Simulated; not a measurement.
# AlLiH2+ (doublet): correlated methods under varied settings

What do other methods and options give for AlLiH2+ (doublet) at this geometry, and how long do they take?

Method: the settings change from run to run; program: unnamed code, Gaussian basis.

17 further runs of the same task are left out: 8 for a known fault of the program, 3 that didn't finish, 6 set aside as unsound or not needed. Runs told in other sessions of the task aren't counted.

## 1. The geometry

The geometry is a PBE0/def2-TZVP stationary point (not a proven minimum) of the parent state, kept for this charge and spin.

4 atoms, charge 1, spin multiplicity 2.

Atoms are counted from 1 here; the program's logs count them from 0.

Bond lengths: Al1–H3 1.618 Å, Al1–H4 1.618 Å. Angles: H3–Al1–H4 107.9°.

## 2. HF (UHF)/def2-SVP

in.yaml

```yaml
crystal:
  periodic: [false, false, false]
  atoms:
    - {symbol: Al, position_ang: [0.000000, 0.000000, 0.456228]}
    - {symbol: Li, position_ang: [0.000000, 0.000000, -2.182594]}
    - {symbol: H, position_ang: [0.000000, 1.307862, 1.408637]}
    - {symbol: H, position_ang: [0.000000, -1.307862, 1.408637]}
basis:
  gaussian: {orbitals: def2-SVP}
total_charge: 1
magnetization: {spin_polarized: true, initial_magnetization: 1}
hamiltonian: {xc: hf}
output: {forces: true, orbitals: {seedname: orbitals}}
```

Launch:

```console
> dft run in.yaml --threads 1 --pin off --events-out ev --progress --plain --max-ram 2393MiB
```

Standard output:

```text
Functional definition: HF
  name "HF"
  cite "Fock, Z. Phys. 61, 126 (1930) doi:10.1007/BF01340294"
  parent pbe
  exchange = exact_x
  correlation = 0
393 factors; integrals over basis functions are off by at most 7.5e-4 eV
mean field evaluation 1: about -6806.8923 eV, gradient 7.3e0 eV
mean field evaluation 2: about -6806.9027 eV, gradient 7.3e0 eV
mean field evaluation 4: about -6807.7246 eV, gradient 7.1e-1 eV
mean field evaluation 8: about -6807.7403 eV, gradient 4.1e-3 eV
mean field -6807.74030445 eV, -250.1798417363 hartree, gradient 2.5e-5 eV, S^2 0.757601; 0 other end points of the search recorded, 0 dependent functions left out
the calculation of the forces begins
reference -6807.74030445 eV, -250.1798417363 hartree; 9, 8 occupied and 28, 29 virtual orbitals, 393 factors
Total energy: -6807.74030445 eV, -250.1798417363 hartree
Atom 0 at     0.000000     0.000000     0.456228 Å, force    -0.000000    -0.000000     2.925746 eV/Å
Atom 1 at     0.000000     0.000000    -2.182594 Å, force     0.000000     0.000000    -0.954450 eV/Å
Atom 2 at     0.000000     1.307862     1.408637 Å, force     0.000000    -0.001634    -0.985648 eV/Å
Atom 3 at     0.000000    -1.307862     1.408637 Å, force     0.000000     0.001634    -0.985648 eV/Å
Dipole moment:     0.000000    -0.000000    -2.041518 e Å
```

Run time: 0.24 s. Hardware: 1 thread of Intel Xeon at 2.60GHz, shared host.

From the report: ⟨S²⟩ of the determinant 0.758 (pure doublet: 0.75).

## 3. HF (ROHF)/def2-SVP

Changes to in.yaml since step 2:

```diff
@@ -10,3 +10,3 @@
 total_charge: 1
-magnetization: {spin_polarized: true, initial_magnetization: 1}
+magnetization: {spin_polarized: false, initial_magnetization: 1}
 hamiltonian: {xc: hf}
```

Same command.

Standard output (excerpt; [...] marks lines left out):

```text
Functional definition: HF
  name "HF"
  cite "Fock, Z. Phys. 61, 126 (1930) doi:10.1007/BF01340294"
  parent pbe
[...]
393 factors; integrals over basis functions are off by at most 7.5e-4 eV
[...]
mean field -6807.70533170 eV, -250.1785565117 hartree, gradient 9.2e-6 eV, S^2 0.750000; 0 other end points of the search recorded, 0 dependent functions left out
[...]
reference -6807.70533170 eV, -250.1785565117 hartree; 9, 8 occupied and 28, 29 virtual orbitals, 393 factors
Total energy: -6807.70533170 eV, -250.1785565117 hartree
Atom 0 at     0.000000     0.000000     0.456228 Å, force    -0.000000     0.000000     3.024941 eV/Å
Atom 1 at     0.000000     0.000000    -2.182594 Å, force     0.000000    -0.000000    -0.981101 eV/Å
Atom 2 at     0.000000     1.307862     1.408637 Å, force     0.000000    -0.037588    -1.021920 eV/Å
Atom 3 at     0.000000    -1.307862     1.408637 Å, force     0.000000     0.037588    -1.021920 eV/Å
Dipole moment:     0.000000     0.000000    -2.053795 e Å
```

Run time: 0.24 s. Hardware: 1 thread of Intel Xeon at 2.60GHz, shared host.

## 4. BCCD(T) on ROHF/def2-SVP

Changes to in.yaml since step 3:

```diff
@@ -11,3 +11,2 @@
 magnetization: {spin_polarized: false, initial_magnetization: 1}
-hamiltonian: {xc: hf}
-output: {forces: true, orbitals: {seedname: orbitals}}
+correlation: {method: bccd_t, electrons: outside_noble_gas}
```

Launched as before.

Standard output (excerpt; [...] marks lines left out):

```text
Functional definition: HF
  name "HF"
  cite "Fock, Z. Phys. 61, 126 (1930) doi:10.1007/BF01340294"
  parent pbe
[...]
393 factors; integrals over basis functions are off by at most 7.5e-4 eV
[...]
mean field -6807.70533170 eV, -250.1785565117 hartree, gradient 2.4e-6 eV, S^2 0.750000; 1 other end points of the search recorded, 0 dependent functions left out
determinant -6807.70533170 eV, -250.1785565117 hartree, with singles and doubles -6809.80170742 eV, -250.2555968983 hartree
determinant -6804.83338100 eV, -250.0730142701 hartree, with singles and doubles -6807.46363448 eV, -250.1696743027 hartree
6 core orbitals not correlated: weight in the atoms' cores, before any rotation towards them, 1.000 or more for the frozen orbitals, at most 0.000 for the correlated occupied ones
reference -6807.70533170 eV, -250.1785565117 hartree; 3, 2 occupied and 28, 29 virtual orbitals, 393 factors
second order -1.54049773 eV of doubles, -0.01629436 eV of singles
cycle   1  -2.08491524 eV  change   -5.6e-2 eV  update   1.4e-2
[...]
cycle  10  -2.08871344 eV  change    1.9e-7 eV  update   3.7e-6
perturbative correction -0.03560265 eV, -0.0013083733 hartree
Total energy: -6809.82964780 eV, -250.2566236882 hartree
```

It took 0.88 s on 1 thread of Intel Xeon at 2.60GHz, shared host.

From the report: correlation -2.1243 eV; largest double amplitude 0.03.

## 5. CASCI(1,2)/STO-3G

Changes to in.yaml since step 4:

```diff
@@ -8,5 +8,5 @@
 basis:
-  gaussian: {orbitals: def2-SVP}
+  gaussian: {orbitals: STO-3G}
 total_charge: 1
 magnetization: {spin_polarized: false, initial_magnetization: 1}
-correlation: {method: bccd_t, electrons: outside_noble_gas}
+correlation: {active_space: {window: {electrons: 1, orbitals: 2}, fixed_orbitals: true}}
```

The command is unchanged.

Standard output:

```text
Functional definition: HF
  name "HF"
  cite "Fock, Z. Phys. 61, 126 (1930) doi:10.1007/BF01340294"
  parent pbe
  exchange = exact_x
  correlation = 0
178 factors; integrals over basis functions are off by at most 3.2e-4 eV
mean field evaluation 1: about -6728.4273 eV, gradient 1.1e1 eV
mean field evaluation 2: about -6728.4397 eV, gradient 1.1e1 eV
mean field evaluation 4: about -6729.4207 eV, gradient 7.9e-1 eV
mean field evaluation 8: about -6729.4281 eV, gradient 1.1e-1 eV
mean field -6729.42830061 eV, -247.3019286770 hartree, gradient 2.9e-6 eV, S^2 0.750000; 0 other end points of the search recorded, 0 dependent functions left out
reference -6729.42830061 eV, -247.3019286770 hartree; 9, 8 occupied and 7, 8 virtual orbitals, 178 factors
state -6729.42830061 eV, -247.3019286770 hartree
Total energy: -6729.42830061 eV, -247.3019286770 hartree
```

Wall time 0.09 s (1 thread of Intel Xeon at 2.60GHz, shared host).

From the report: 2 determinants; active occupations 1.00, 0.00. With so small a space the active step adds no correlation: the energy is the mean field's.

## 6. CCSD(T)/def2-mTZVP

Changes to in.yaml since step 5:

```diff
@@ -8,5 +8,8 @@
 basis:
-  gaussian: {orbitals: STO-3G}
+  gaussian: {orbitals: def2-mTZVP, fitting: {mean_field: def2-universal-jkfit}}
 total_charge: 1
 magnetization: {spin_polarized: false, initial_magnetization: 1}
-correlation: {active_space: {window: {electrons: 1, orbitals: 2}, fixed_orbitals: true}}
+hamiltonian: {xc: {name: B3LYP}}
+correlation: {method: ccsd_t, electrons: outside_noble_gas}
+scf: {lower_state_search: off}
+output: {forces: true}
```

Same command.

Standard output (excerpt; [...] marks lines left out):

```text
Functional definition: B3LYP
  name "B3LYP"
  cite "Stephens, Devlin, Chabalowski & Frisch, J. Phys. Chem. 98, 11623 (1994) doi:10.1021/j100096a001"
  cite "Becke, Phys. Rev. A 38, 3098 (1988) doi:10.1103/PhysRevA.38.3098"
  cite "Lee, Yang & Parr, Phys. Rev. B 37, 785 (1988) doi:10.1103/PhysRevB.37.785"
  cite "Vosko, Wilk & Nusair, Can. J. Phys. 58, 1200 (1980) doi:10.1139/p80-159"
[...]
215 factors; integrals over basis functions are off by at most 1.2e0 eV
[...]
mean field -6826.77567017 eV, -250.8793785241 hartree, gradient 5.5e-7 eV, S^2 0.750000; 0 other end points of the search recorded, 0 dependent functions left out
6 core orbitals not correlated: weight in the atoms' cores, before any rotation towards them, 1.000 or more for the frozen orbitals, at most 0.000 for the correlated occupied ones
reference -6809.71203081 eV, -250.2523013438 hartree; 3, 2 occupied and 27, 28 virtual orbitals, 215 factors
second order -1.23585354 eV of doubles, -0.16039347 eV of singles
cycle   1  -1.66310279 eV  change   -2.7e-1 eV  update   4.7e-2
[...]
cycle  12  -1.80019120 eV  change   -1.6e-7 eV  update   8.2e-7
perturbative correction -0.03313539 eV, -0.0012177032 hartree
[...]
Total energy: -6811.54535741 eV, -250.3196748534 hartree
Atom 0 at     0.000000     0.000000     0.456228 Å, force     0.000000    -0.000000     2.201482 eV/Å
Atom 1 at     0.000000     0.000000    -2.182594 Å, force    -0.000000    -0.000000    -0.815115 eV/Å
Atom 2 at     0.000000     1.307862     1.408637 Å, force    -0.000000     0.210879    -0.693183 eV/Å
Atom 3 at     0.000000    -1.307862     1.408637 Å, force    -0.000000    -0.210879    -0.693183 eV/Å
Dipole moment:    -0.000000    -0.000000    -1.906764 e Å
Checks for a lower state left out: starts, cluster_reference, orbital_swaps, neighbouring_geometries, increment
```

It took 2.3 s on 1 thread of Intel Xeon at 2.60GHz, shared host.

From the report: correlation -1.8333 eV; T1 0.024; largest double amplitude 0.04. The orbitals are Kohn-Sham ones, so correlation energy and T1 don't compare with those on Hartree-Fock orbitals.

## 7. BCCD(T)/def2-mTZVP

in.yaml

```yaml
crystal:
  periodic: [false, false, false]
  atoms:
    - {symbol: Al, position_ang: [0.000000, 0.000000, 0.456228]}
    - {symbol: Li, position_ang: [0.000000, 0.000000, -2.182594]}
    - {symbol: H, position_ang: [0.000000, 1.307862, 1.408637]}
    - {symbol: H, position_ang: [0.000000, -1.307862, 1.408637]}
basis:
  gaussian: {orbitals: def2-mTZVP}
total_charge: 1
magnetization: {spin_polarized: true, initial_magnetization: 1}
hamiltonian: {xc: {name: B3LYP}}
correlation: {method: bccd_t, electrons: valence, diis_vectors: 2}
scf: {omitted_lower_state_checks: [cluster_reference]}
```

Launched as before.

Standard output (excerpt; [...] marks lines left out):

```text
Functional definition: B3LYP
  name "B3LYP"
  cite "Stephens, Devlin, Chabalowski & Frisch, J. Phys. Chem. 98, 11623 (1994) doi:10.1021/j100096a001"
  cite "Becke, Phys. Rev. A 38, 3098 (1988) doi:10.1103/PhysRevA.38.3098"
  cite "Lee, Yang & Parr, Phys. Rev. B 37, 785 (1988) doi:10.1103/PhysRevB.37.785"
  cite "Vosko, Wilk & Nusair, Can. J. Phys. 58, 1200 (1980) doi:10.1139/p80-159"
[...]
367 factors; integrals over basis functions are off by at most 4.7e-4 eV
[...]
mean field -6826.78892508 eV, -250.8798656330 hartree, gradient 1.2e-6 eV, S^2 0.752572; 0 other end points of the search recorded, 0 dependent functions left out
5 core orbitals not correlated: weight in the atoms' cores, before any rotation towards them, 1.000 or more for the frozen orbitals, at most 0.000 for the correlated occupied ones
reference -6809.74985050 eV, -250.2536911917 hartree; 4, 3 occupied and 27, 28 virtual orbitals, 367 factors
second order -1.59189589 eV of doubles, -0.16275052 eV of singles
cycle   1  -2.05039966 eV  change   -3.0e-1 eV  update   4.8e-2
[...]
cycle  12  -2.20090705 eV  change    2.4e-6 eV  update   7.7e-6
perturbative correction -0.03198294 eV, -0.0011753512 hartree
Total energy: -6811.98274048 eV, -250.3357483851 hartree
Checks for a lower state left out: cluster_reference
```

Run time: 1.7 s. Hardware: 1 thread of Intel Xeon at 2.60GHz, shared host.

From the report: ⟨S²⟩ of the determinant 0.753 (pure doublet: 0.75); correlation -2.2329 eV; largest double amplitude 0.04.

## 8. CCSD(T)/cc-pVDZ

Changes to in.yaml since step 7:

```diff
@@ -8,3 +8,3 @@
 basis:
-  gaussian: {orbitals: def2-mTZVP}
+  gaussian: {orbitals: cc-pVDZ}
 total_charge: 1
@@ -12,3 +12,4 @@
 hamiltonian: {xc: {name: B3LYP}}
-correlation: {method: bccd_t, electrons: valence, diis_vectors: 2}
-scf: {omitted_lower_state_checks: [cluster_reference]}
+correlation: {method: ccsd_t, electrons: outside_noble_gas}
+accuracy: high
+scf: {lower_state_search: full}
```

The command is unchanged.

Standard output (excerpt; [...] marks lines left out):

```text
Functional definition: B3LYP
  name "B3LYP"
  cite "Stephens, Devlin, Chabalowski & Frisch, J. Phys. Chem. 98, 11623 (1994) doi:10.1021/j100096a001"
  cite "Becke, Phys. Rev. A 38, 3098 (1988) doi:10.1103/PhysRevA.38.3098"
  cite "Lee, Yang & Parr, Phys. Rev. B 37, 785 (1988) doi:10.1103/PhysRevB.37.785"
  cite "Vosko, Wilk & Nusair, Can. J. Phys. 58, 1200 (1980) doi:10.1139/p80-159"
[...]
885 factors; integrals over basis functions are off by at most 3.6e-9 eV
[...]
mean field -6826.70878301 eV, -250.8769204662 hartree, gradient 2.0e-8 eV, S^2 0.753174; 4 other end points of the search recorded, 0 dependent functions left out
6 core orbitals not correlated: weight in the atoms' cores, before any rotation towards them, 1.000 or more for the frozen orbitals, at most 0.000 for the correlated occupied ones
reference -6809.91864803 eV, -250.2598943865 hartree; 3, 2 occupied and 33, 34 virtual orbitals, 885 factors
second order -1.65199570 eV of doubles, -0.10896439 eV of singles
cycle   1  -2.12009210 eV  change   -3.6e-1 eV  update   4.9e-2
[...]
cycle  23  -2.26983125 eV  change  -2.9e-11 eV  update  5.1e-10
perturbative correction -0.03828009 eV, -0.0014067673 hartree
Total energy: -6812.22675937 eV, -250.3447159138 hartree
```

Run time: 12 s. Hardware: 1 thread of Intel Xeon at 2.60GHz, shared host.

From the report: ⟨S²⟩ of the determinant 0.753 (pure doublet: 0.75); correlation -2.3081 eV; T1 0.025; largest double amplitude 0.03. The orbitals are Kohn-Sham ones, so correlation energy and T1 don't compare with those on Hartree-Fock orbitals.

## 9. CASSCF(1,6)/6-31G

in.yaml

```yaml
crystal:
  periodic: [false, false, false]
  atoms:
    - {symbol: Al, position_ang: [0.000000, 0.000000, 0.456228]}
    - {symbol: Li, position_ang: [0.000000, 0.000000, -2.182594]}
    - {symbol: H, position_ang: [0.000000, 1.307862, 1.408637]}
    - {symbol: H, position_ang: [0.000000, -1.307862, 1.408637]}
basis:
  gaussian: {orbitals: 6-31G}
total_charge: 1
magnetization: {spin_polarized: false, initial_magnetization: 1}
hamiltonian: {pseudopotentials: {relativity: scalar}}
correlation: {active_space: {window: {electrons: 1, orbitals: 6}, states: [{multiplicity: 2, weights: [1, 1, 0.5, 1]}]}}
```

The command is unchanged.

Standard output:

```text
Functional definition: HF
  name "HF"
  cite "Fock, Z. Phys. 61, 126 (1930) doi:10.1007/BF01340294"
  parent pbe
  exchange = exact_x
  correlation = 0
539 factors; integrals over basis functions are off by at most 2.5e-7 eV
mean field evaluation 1: about -6819.1258 eV, gradient 7.3e0 eV
mean field evaluation 2: about -6819.1589 eV, gradient 7.3e0 eV
mean field evaluation 4: about -6819.7823 eV, gradient 5.5e-1 eV
mean field evaluation 8: about -6819.7902 eV, gradient 1.1e-1 eV
mean field -6819.79039316 eV, -250.6226743285 hartree, gradient 3.7e-6 eV, S^2 0.750000; 0 other end points of the search recorded, 0 dependent functions left out
reference -6819.79039316 eV, -250.6226743285 hartree; 9, 8 occupied and 17, 18 virtual orbitals, 539 factors
state -6819.72304338 eV, -250.6201992698 hartree
state -6815.94831653 eV, -250.4814806169 hartree
state -6814.14787916 eV, -250.4153157636 hartree
state -6813.90239988 eV, -250.4062945666 hartree
Total energy: -6816.18505696 eV, -250.4901806672 hartree
Relativity: scalar
```

It took 0.57 s on 1 thread of Intel Xeon at 2.60GHz, shared host.

From the report: 6 determinants; active occupations (of the averaged states) 0.29, 0.29, 0.29, 0.14, 0.00, 0.00.

## 10. BCCD(T) on ROHF/cc-pVDZ

in.yaml

```yaml
crystal:
  periodic: [false, false, false]
  atoms:
    - {symbol: Al, position_ang: [0.000000, 0.000000, 0.456228]}
    - {symbol: Li, position_ang: [0.000000, 0.000000, -2.182594]}
    - {symbol: H, position_ang: [0.000000, 1.307862, 1.408637]}
    - {symbol: H, position_ang: [0.000000, -1.307862, 1.408637]}
basis:
  gaussian: {orbitals: cc-pVDZ, fitting: {mean_field: def2-universal-jkfit}}
total_charge: 1
magnetization: {spin_polarized: false, initial_magnetization: 1}
correlation: {method: bccd_t, electrons: valence}
scf: {omitted_lower_state_checks: [cluster_reference]}
```

Same command.

Standard output (excerpt; [...] marks lines left out):

```text
Functional definition: HF
  name "HF"
  cite "Fock, Z. Phys. 61, 126 (1930) doi:10.1007/BF01340294"
  parent pbe
[...]
215 factors; integrals over basis functions are off by at most 4.1e-1 eV
[...]
mean field -6810.12048477 eV, -250.2673117500 hartree, gradient 7.2e-7 eV, S^2 0.750000; 0 other end points of the search recorded, 0 dependent functions left out
5 core orbitals not correlated: weight in the atoms' cores, before any rotation towards them, 1.000 or more for the frozen orbitals, at most 0.000 for the correlated occupied ones
reference -6810.12048477 eV, -250.2673117500 hartree; 4, 3 occupied and 33, 34 virtual orbitals, 215 factors
second order -1.54930136 eV of doubles, -0.01516108 eV of singles
cycle   1  -1.95174651 eV  change   -3.9e-1 eV  update   5.4e-2
[...]
cycle  11  -2.13075116 eV  change    5.7e-7 eV  update   6.2e-6
perturbative correction -0.03658188 eV, -0.0013443591 hartree
Total energy: -6812.28781781 eV, -250.3469597699 hartree
Checks for a lower state left out: cluster_reference
```

Wall time 0.75 s (1 thread of Intel Xeon at 2.60GHz, shared host).

From the report: correlation -2.1673 eV; largest double amplitude 0.03.

## 11. All runs side by side

Where basis and cores are those of an earlier FCI/cc-pVDZ run (-6812.2966 eV), and the records show the same count of frozen orbitals and kind of state, the miss against it is given; a blank cell means that this couldn't be shown.

```csv
level,correlated,functions,energy (eV),from FCI (meV),time
HF (UHF)/def2-SVP,,37,-6807.7403,,0.24 s
HF (ROHF)/def2-SVP,,37,-6807.7053,,0.24 s
BCCD(T) on ROHF/def2-SVP,outside noble gas,37,-6809.8296,,0.88 s
"CASCI(1,2)/STO-3G",,16,-6729.4283,,0.09 s
CCSD(T)/def2-mTZVP (on B3LYP orbitals),outside noble gas,36,-6811.5454,,2.3 s
BCCD(T)/def2-mTZVP (on B3LYP orbitals),valence,36,-6811.9827,,1.7 s
CCSD(T)/cc-pVDZ (on B3LYP orbitals),outside noble gas,42,-6812.2268,69.8,12 s
"CASSCF(1,6)/6-31G (mean of several states, relativity set)",,26,-6816.1851,,0.57 s
BCCD(T) on ROHF/cc-pVDZ,valence,42,-6812.2878,,0.75 s
```

## 12. What came out

| quantity | value |
| --- | --- |
| runs | 9 |
| quickest | CASCI(1,2)/STO-3G, 0.09 s |
| slowest | CCSD(T)/cc-pVDZ (on B3LYP orbitals), 12 s |

In words: Total energies in different bases, with other cores or another treatment of relativity can't be set against each other. CCSD(T)/cc-pVDZ (on B3LYP orbitals) took 139 times as long as CASCI(1,2)/STO-3G; the jobs differ in more than the method. Cores frozen from Kohn-Sham orbitals shift the total energy.
